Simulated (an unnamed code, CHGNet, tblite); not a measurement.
## Elastic constant C66 of wurtzite GaN: levels of theory against measurement

Reference value: 123 GPa (measured, temperature not stated, not corrected to a static lattice; as tabulated in Oses et al. (2018), arXiv:1811.08464).

Question: Put these levels in order of the elastic constant C66 that they give for wurtzite GaN, smallest first: CHGNet-r²SCAN, GFN1-xTB (tblite), LDA (unnamed code), PBEsol (unnamed code).

Answer: CHGNet-r²SCAN (49.3 GPa), GFN1-xTB (58.1 GPa), PBEsol (108 GPa), LDA (115 GPa)

Unless a cell is named, each level is at its own relaxed cell (GFN1-xTB 12.90, CHGNet-r²SCAN 11.42, LDA 11.05, PBEsol 11.37 Å³/atom).

Differences against the reference: GFN1-xTB -53 %, CHGNet-r²SCAN -60 %, LDA -6.5 %, PBEsol -12.2 %.

The reference isn't brought to a static lattice, while the calculations are for one, so the differences are not the levels' errors alone.  GFN1-xTB: the method was fitted mainly to molecules. GFN1-xTB: the run uses a supercell at the zone centre in place of a k mesh. Each level is taken at its own relaxed cell. The unnamed code's density-functional and Hartree–Fock values are scalar-relativistic unless marked +SOC, with PAW data made under PBE.

Machine-learned potentials (CHGNet-r²SCAN) are trained on DFT data: a solid inside that data is no test of them.

Differences are worked out from the printed values.
